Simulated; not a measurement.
# BSiN+ (doublet): one geometry, many settings

What do other methods and options give for BSiN+ (doublet) at this geometry, and how long do they take?

Method: the settings change from run to run; program: unnamed code, Gaussian basis.

31 further runs of the same task are left out: 6 for a known fault of the program, 11 that didn't finish, 14 set aside as unsound or not needed. Runs told in other sessions of the task aren't counted.

## Step 1: What is computed

The geometry is a PBE0/def2-TZVP stationary point (not a proven minimum) of the parent state, kept for this charge and spin.

3 atoms, charge 1, spin multiplicity 2.

Atoms are counted from 1 here; the program's logs count them from 0.

Bond lengths: B1–N2 1.274 Å, N2–Si3 1.674 Å. Angles: B1–N2–Si3 180.0°.

Coordinates:

| atom | x (Å) | y (Å) | z (Å) |
| --- | --- | --- | --- |
| B1 | 0.0000 | 0.0000 | -1.4078 |
| N2 | 0.0000 | 0.0000 | -0.1333 |
| Si3 | 0.0000 | 0.0000 | 1.5410 |

## Step 2: MP2 on ROHF/def2-SVP

in.yaml reads:

```yaml
crystal:
  periodic: [false, false, false]
  atoms:
    - {symbol: B, position_ang: [0.000000, 0.000000, -1.407767]}
    - {symbol: N, position_ang: [0.000000, 0.000000, -0.133267]}
    - {symbol: Si, position_ang: [0.000000, 0.000000, 1.541033]}
basis:
  gaussian: {orbitals: def2-SVP}
total_charge: 1
magnetization: {spin_polarized: false, initial_magnetization: 1}
correlation: {method: mp2, electrons: outside_noble_gas}
output: {forces: true}
```

Launch:

```
dft run in.yaml --threads 1 --pin off --events-out ev --progress --plain --max-ram 2393MiB
```

Output:

```text
Functional definition: HF
  name "HF"
  cite "Fock, Z. Phys. 61, 126 (1930) doi:10.1007/BF01340294"
  parent pbe
  exchange = exact_x
  correlation = 0
452 factors; integrals over basis functions are off by at most 1.2e-3 eV
mean field evaluation 1: about -9992.4398 eV, gradient 6.3e1 eV
mean field evaluation 2: about -9992.4806 eV, gradient 6.3e1 eV
mean field evaluation 4: about -10002.8187 eV, gradient 5.1e0 eV
mean field evaluation 8: about -10002.9923 eV, gradient 3.3e-1 eV
mean field evaluation 16: about -9995.0942 eV, gradient 3.7e1 eV
mean field evaluation 32: about -9998.8622 eV, gradient 1.3e-1 eV
mean field -10002.99317046 eV, -367.6032187421 hartree, gradient 3.7e-6 eV, S^2 0.750000; 3 other end points of the search recorded, 0 dependent functions left out
mean field evaluation 64: about -10002.9989 eV, gradient 5.8e-1 eV
mean field evaluation 96: about -9998.5144 eV, gradient 2.7e0 eV
7 core orbitals not correlated: weight in the atoms' cores, before any rotation towards them, 1.000 or more for the frozen orbitals, at most 0.000 for the correlated occupied ones
reference -10002.99317046 eV, -367.6032187421 hartree; 6, 5 occupied and 33, 34 virtual orbitals, 452 factors
second order -6.96110363 eV of doubles, -0.01999456 eV of singles
the calculation of the forces begins
Total energy: -10009.97426865 eV, -367.8597693686 hartree
Atom 0 at     0.000000     0.000000    -1.407767 Å, force    -0.000000    -0.000000    -1.807464 eV/Å
Atom 1 at     0.000000     0.000000    -0.133267 Å, force    -0.000000     0.000000     2.779478 eV/Å
Atom 2 at     0.000000     0.000000     1.541033 Å, force     0.000000    -0.000000    -0.972014 eV/Å
Dipole moment:     0.000000     0.000000    -0.003416 e Å
```

Run time: 1.8 s. Hardware: 1 thread of Intel Xeon Platinum 8259CL at 2.50GHz, shared host.

## Step 3: CASSCF(1,5)/def2-SVP

Changes to in.yaml since step 2:

```diff
@@ -10,3 +10,3 @@
 magnetization: {spin_polarized: false, initial_magnetization: 1}
-correlation: {method: mp2, electrons: outside_noble_gas}
+correlation: {active_space: {window: {electrons: 1, orbitals: 5}, states: [{multiplicity: 2, weights: [1, 1, 1, 1]}]}}
 output: {forces: true}
```

Launched as before.

Output, shortened:

```text
Functional definition: HF
  name "HF"
  cite "Fock, Z. Phys. 61, 126 (1930) doi:10.1007/BF01340294"
  parent pbe
[...]
761 factors; integrals over basis functions are off by at most 2.4e-7 eV
[...]
mean field -10002.99321989 eV, -367.6032205588 hartree, gradient 3.7e-6 eV, S^2 0.750000; 3 other end points of the search recorded, 0 dependent functions left out
reference -10002.99321989 eV, -367.6032205588 hartree; 13, 12 occupied and 33, 34 virtual orbitals, 761 factors
state -10002.34186482 eV, -367.5792837012 hartree
state -9997.02126593 eV, -367.3837552987 hartree
state -9997.01093431 eV, -367.3833756186 hartree
state -9993.74116023 eV, -367.2632136373 hartree
[...]
Total energy: -9997.52880632 eV, -367.4024070639 hartree
Atom 0 at     0.000000     0.000000    -1.407767 Å, force     0.000000    -0.000000     0.739730 eV/Å
Atom 1 at     0.000000     0.000000    -0.133267 Å, force     0.000000    -0.000000    -0.578916 eV/Å
Atom 2 at     0.000000     0.000000     1.541033 Å, force    -0.000000     0.000000    -0.160814 eV/Å
Dipole moment:    -0.000000    -0.000000    -0.894111 e Å
```

Wall time 2.4 s (1 thread of Intel Xeon Platinum 8259CL at 2.50GHz, shared host).

From the report: 5 determinants; active occupations (of the averaged states) 0.25, 0.25, 0.25, 0.25, 0.00.

## Step 4: NEVPT2(7,4)/cc-pVDZ

in.yaml reads:

```yaml
crystal:
  periodic: [false, false, false]
  atoms:
    - {symbol: B, position_ang: [0.000000, 0.000000, -1.407767]}
    - {symbol: N, position_ang: [0.000000, 0.000000, -0.133267]}
    - {symbol: Si, position_ang: [0.000000, 0.000000, 1.541033]}
basis:
  gaussian: {orbitals: cc-pVDZ}
total_charge: 1
magnetization: {spin_polarized: false, initial_magnetization: 1}
correlation: {method: sc_nevpt2, electrons: valence, active_space: {window: {electrons: 7, orbitals: 4}}}
scf: {lower_state_search: off}
```

Same command.

Output, shortened:

```text
Functional definition: HF
  name "HF"
  cite "Fock, Z. Phys. 61, 126 (1930) doi:10.1007/BF01340294"
  parent pbe
[...]
454 factors; integrals over basis functions are off by at most 1.2e-3 eV
[...]
mean field -10007.27701887 eV, -367.7606472676 hartree, gradient 7.1e-6 eV, S^2 0.750000; 0 other end points of the search recorded, 0 dependent functions left out
reference -10007.27701887 eV, -367.7606472676 hartree; 13, 12 occupied and 33, 34 virtual orbitals, 454 factors
state -10007.27701887 eV, -367.7606472676 hartree
state -10007.27701887 eV, -367.7606472676 hartree; corrected -10013.70834299 eV, -367.9969940698 hartree
WARN: 3 active orbitals are nearly empty or full. The corrections depend on them more than the energy does, and are more stable in an active space without them
Total energy: -10013.70834299 eV, -367.9969940698 hartree
Checks for a lower state left out: stability, starts, cluster_reference, orbital_swaps, neighbouring_geometries, increment
```

It took 0.78 s on 1 thread of Intel Xeon Platinum 8259CL at 2.50GHz, shared host.

From the report: 2 determinants; active occupations 2.00, 2.00, 2.00, 1.00. The report marks this result as in doubt.

## Step 5: HF (UHF)/STO-3G

in.yaml reads:

```yaml
crystal:
  periodic: [false, false, false]
  atoms:
    - {symbol: B, position_ang: [0.000000, 0.000000, -1.407767]}
    - {symbol: N, position_ang: [0.000000, 0.000000, -0.133267]}
    - {symbol: Si, position_ang: [0.000000, 0.000000, 1.541033]}
basis:
  gaussian: {orbitals: STO-3G}
total_charge: 1
magnetization: {spin_polarized: true, initial_magnetization: 1}
hamiltonian: {xc: hf}
output: {orbitals: {seedname: orbitals}}
```

Launched as before.

Output:

```text
Functional definition: HF
  name "HF"
  cite "Fock, Z. Phys. 61, 126 (1930) doi:10.1007/BF01340294"
  parent pbe
  exchange = exact_x
  correlation = 0
224 factors; integrals over basis functions are off by at most 5.2e-5 eV
mean field evaluation 1: about -9883.7563 eV, gradient 3.0e1 eV
mean field evaluation 2: about -9883.7922 eV, gradient 3.0e1 eV
mean field evaluation 4: about -9890.8144 eV, gradient 3.2e0 eV
mean field evaluation 8: about -9891.0973 eV, gradient 1.9e-1 eV
mean field evaluation 16: about -9879.4517 eV, gradient 1.2e1 eV
mean field evaluation 32: about -9887.0263 eV, gradient 1.8e0 eV
mean field evaluation 64: about -9882.4408 eV, gradient 2.4e-1 eV
mean field -9891.09358444 eV, -363.4909848040 hartree, gradient 5.0e-5 eV, S^2 0.797749; 1 other end points of the search recorded, 0 dependent functions left out
reference -9891.09358444 eV, -363.4909848040 hartree; 13, 12 occupied and 6, 7 virtual orbitals, 224 factors
Total energy: -9891.09358444 eV, -363.4909848040 hartree
```

Run time: 0.27 s. Hardware: 1 thread of Intel Xeon Platinum 8259CL at 2.50GHz, shared host.

From the report: ⟨S²⟩ of the determinant 0.798 (pure doublet: 0.75).

## Step 6: BCCD on ROHF/cc-pVDZ

in.yaml reads:

```yaml
crystal:
  periodic: [false, false, false]
  atoms:
    - {symbol: B, position_ang: [0.000000, 0.000000, -1.407767]}
    - {symbol: N, position_ang: [0.000000, 0.000000, -0.133267]}
    - {symbol: Si, position_ang: [0.000000, 0.000000, 1.541033]}
basis:
  gaussian: {orbitals: cc-pVDZ}
total_charge: 1
magnetization: {spin_polarized: false, initial_magnetization: 1}
correlation: {method: bccd, electrons: outside_noble_gas}
scf: {omitted_lower_state_checks: [cluster_reference]}
output: {forces: true}
```

The command is unchanged.

Output, shortened:

```text
Functional definition: HF
  name "HF"
  cite "Fock, Z. Phys. 61, 126 (1930) doi:10.1007/BF01340294"
  parent pbe
[...]
454 factors; integrals over basis functions are off by at most 1.2e-3 eV
[...]
mean field -10007.27701887 eV, -367.7606472676 hartree, gradient 7.1e-6 eV, S^2 0.750000; 3 other end points of the search recorded, 0 dependent functions left out
7 core orbitals not correlated: weight in the atoms' cores, before any rotation towards them, 1.000 or more for the frozen orbitals, at most 0.000 for the correlated occupied ones
reference -10007.27701887 eV, -367.7606472676 hartree; 6, 5 occupied and 33, 34 virtual orbitals, 454 factors
second order -7.00287642 eV of doubles, -0.02114220 eV of singles
cycle   1  -7.18600974 eV  change   -1.6e-1 eV  update   9.5e-2
[...]
cycle  13  -7.53786729 eV  change   -5.9e-8 eV  update   1.8e-6
[...]
Total energy: -10014.81488617 eV, -368.0376587813 hartree
Atom 0 at     0.000000     0.000000    -1.407767 Å, force     0.000000     0.000000    -1.735974 eV/Å
Atom 1 at     0.000000     0.000000    -0.133267 Å, force     0.000000     0.000000     2.397097 eV/Å
Atom 2 at     0.000000     0.000000     1.541033 Å, force     0.000000    -0.000000    -0.661123 eV/Å
Dipole moment:    -0.000000    -0.000000     0.033480 e Å
Checks for a lower state left out: cluster_reference
```

Run time: 4.4 s. Hardware: 1 thread of Intel Xeon Platinum 8259CL at 2.50GHz, shared host.

From the report: correlation -7.5379 eV; largest double amplitude 0.08.

## Step 7: HF (ROHF)/6-31G*

in.yaml reads:

```yaml
crystal:
  periodic: [false, false, false]
  atoms:
    - {symbol: B, position_ang: [0.000000, 0.000000, -1.407767]}
    - {symbol: N, position_ang: [0.000000, 0.000000, -0.133267]}
    - {symbol: Si, position_ang: [0.000000, 0.000000, 1.541033]}
basis:
  gaussian: {orbitals: "6-31G*"}
total_charge: 1
magnetization: {spin_polarized: false, initial_magnetization: 1}
hamiltonian: {xc: hf}
output: {orbitals: {seedname: orbitals}}
```

The command is unchanged.

Output:

```text
Functional definition: HF
  name "HF"
  cite "Fock, Z. Phys. 61, 126 (1930) doi:10.1007/BF01340294"
  parent pbe
  exchange = exact_x
  correlation = 0
444 factors; integrals over basis functions are off by at most 1.2e-3 eV
mean field evaluation 1: about -9996.4444 eV, gradient 6.5e1 eV
mean field evaluation 2: about -9996.4914 eV, gradient 6.4e1 eV
mean field evaluation 4: about -10006.6585 eV, gradient 5.4e0 eV
mean field evaluation 8: about -10006.8453 eV, gradient 3.3e-1 eV
mean field evaluation 16: about -9921.7027 eV, gradient 1.1e2 eV
mean field evaluation 32: about -9995.4721 eV, gradient 1.8e1 eV
mean field -10006.84614232 eV, -367.7448128464 hartree, gradient 2.5e-5 eV, S^2 0.750000; 0 other end points of the search recorded, 0 dependent functions left out
reference -10006.84614232 eV, -367.7448128464 hartree; 13, 12 occupied and 36, 37 virtual orbitals, 444 factors
Total energy: -10006.84614232 eV, -367.7448128464 hartree
```

Wall time 0.66 s (1 thread of Intel Xeon Platinum 8259CL at 2.50GHz, shared host).

## Step 8: BCCD(T) on UHF/cc-pVDZ

in.yaml reads:

```yaml
crystal:
  periodic: [false, false, false]
  atoms:
    - {symbol: B, position_ang: [0.000000, 0.000000, -1.407767]}
    - {symbol: N, position_ang: [0.000000, 0.000000, -0.133267]}
    - {symbol: Si, position_ang: [0.000000, 0.000000, 1.541033]}
basis:
  gaussian: {orbitals: cc-pVDZ}
total_charge: 1
magnetization: {spin_polarized: true, initial_magnetization: 1}
correlation: {method: bccd_t, electrons: valence}
scf: {omitted_lower_state_checks: [cluster_reference]}
output: {forces: true}
```

Launched as before.

Output, shortened:

```text
Functional definition: HF
  name "HF"
  cite "Fock, Z. Phys. 61, 126 (1930) doi:10.1007/BF01340294"
  parent pbe
[...]
454 factors; integrals over basis functions are off by at most 1.2e-3 eV
[...]
mean field -10007.33200877 eV, -367.7626681091 hartree, gradient 5.6e-6 eV, S^2 0.769794; 4 other end points of the search recorded, 0 dependent functions left out
7 core orbitals not correlated: weight in the atoms' cores, before any rotation towards them, 1.000 or more for the frozen orbitals, at most 0.000 for the correlated occupied ones
reference -10007.33200877 eV, -367.7626681091 hartree; 6, 5 occupied and 33, 34 virtual orbitals, 454 factors
second order -6.98500345 eV of doubles, -0.00000000 eV of singles
cycle   1  -7.13274752 eV  change   -1.5e-1 eV  update   9.3e-2
[...]
cycle  15  -7.48300306 eV  change    2.4e-9 eV  update   5.5e-7
perturbative correction -0.37313395 eV, -0.0137124199 hartree
[...]
Total energy: -10015.18814579 eV, -368.0513758193 hartree
Atom 0 at     0.000000     0.000000    -1.407767 Å, force     0.000000    -0.000000    -2.221083 eV/Å
Atom 1 at     0.000000     0.000000    -0.133267 Å, force    -0.000000    -0.000000     2.574010 eV/Å
Atom 2 at     0.000000     0.000000     1.541033 Å, force     0.000000    -0.000000    -0.352927 eV/Å
Dipole moment:    -0.000000    -0.000000     0.024870 e Å
Checks for a lower state left out: cluster_reference
```

It took 6.5 s on 1 thread of Intel Xeon Platinum 8259CL at 2.50GHz, shared host.

From the report: ⟨S²⟩ of the determinant 0.770 (pure doublet: 0.75); correlation -7.8561 eV; largest double amplitude 0.08.

## Step 9: CCSD on ROHF/cc-pVDZ

Changes to in.yaml since step 8:

```diff
@@ -9,4 +9,5 @@
 total_charge: 1
-magnetization: {spin_polarized: true, initial_magnetization: 1}
-correlation: {method: bccd_t, electrons: valence}
+magnetization: {spin_polarized: false, initial_magnetization: 1}
+correlation: {method: ccsd, electrons: outside_noble_gas}
+accuracy: high
 scf: {omitted_lower_state_checks: [cluster_reference]}
```

Same command.

Output, shortened:

```text
Functional definition: HF
  name "HF"
  cite "Fock, Z. Phys. 61, 126 (1930) doi:10.1007/BF01340294"
  parent pbe
[...]
924 factors; integrals over basis functions are off by at most 3.5e-9 eV
[...]
mean field -10007.27708358 eV, -367.7606496456 hartree, gradient 6.9e-8 eV, S^2 0.750000; 3 other end points of the search recorded, 0 dependent functions left out
7 core orbitals not correlated: weight in the atoms' cores, before any rotation towards them, 1.000 or more for the frozen orbitals, at most 0.000 for the correlated occupied ones
reference -10007.27708358 eV, -367.7606496456 hartree; 6, 5 occupied and 33, 34 virtual orbitals, 924 factors
second order -7.00288894 eV of doubles, -0.02114234 eV of singles
cycle   1  -7.16664058 eV  change   -1.4e-1 eV  update   9.5e-2
[...]
cycle  25  -7.56142408 eV  change   2.5e-10 eV  update  4.7e-10
[...]
Total energy: -10014.83850766 eV, -368.0385268551 hartree
Atom 0 at     0.000000     0.000000    -1.407767 Å, force    -0.000000     0.000000    -1.797003 eV/Å
Atom 1 at     0.000000     0.000000    -0.133267 Å, force     0.000000    -0.000000     2.424099 eV/Å
Atom 2 at     0.000000     0.000000     1.541033 Å, force    -0.000000     0.000000    -0.627096 eV/Å
Dipole moment:    -0.000000     0.000000     0.033418 e Å
Checks for a lower state left out: cluster_reference
```

Run time: 8.5 s. Hardware: 1 thread of Intel Xeon Platinum 8259CL at 2.50GHz, shared host.

From the report: correlation -7.5614 eV; T1 0.024; largest double amplitude 0.08.

## Step 10: All runs side by side

Where basis and cores are those of an earlier UCCSDT(Q)/cc-pVDZ run (-10015.2435 eV), and the records show the same count of frozen orbitals and kind of state, the miss against it is given; a blank cell means that this couldn't be shown. † marks a result that the program doubts.

| level | correlated | functions | energy (eV) | from UCCSDT(Q) (meV) | time |
| --- | --- | --- | --- | --- | --- |
| MP2 on ROHF/def2-SVP | outside noble gas | 46 | -10009.9743 |  | 1.8 s |
| CASSCF(1,5)/def2-SVP (mean of several states) |  | 46 | -9997.5288 |  | 2.4 s |
| NEVPT2(7,4)/cc-pVDZ † | valence | 46 | -10013.7083 |  | 0.78 s |
| HF (UHF)/STO-3G |  | 19 | -9891.0936 |  | 0.27 s |
| BCCD on ROHF/cc-pVDZ | outside noble gas | 46 | -10014.8149 | 428.6 | 4.4 s |
| HF (ROHF)/6-31G* |  | 49 | -10006.8461 |  | 0.66 s |
| BCCD(T) on UHF/cc-pVDZ | valence | 46 | -10015.1881 | 55.4 | 6.5 s |
| CCSD on ROHF/cc-pVDZ | outside noble gas | 46 | -10014.8385 | 405.0 | 8.5 s |

## Step 11: What came out

```
quantity                        value
    runs                            8
quickest      HF (UHF)/STO-3G, 0.27 s
 slowest  CCSD on ROHF/cc-pVDZ, 8.5 s
```

Total energies in different bases, with other cores or another treatment of relativity can't be set against each other. CCSD on ROHF/cc-pVDZ took 32 times as long as HF (UHF)/STO-3G; the jobs differ in more than the method. Among the correlated runs with a miss given, it spans +55 to +429 meV.
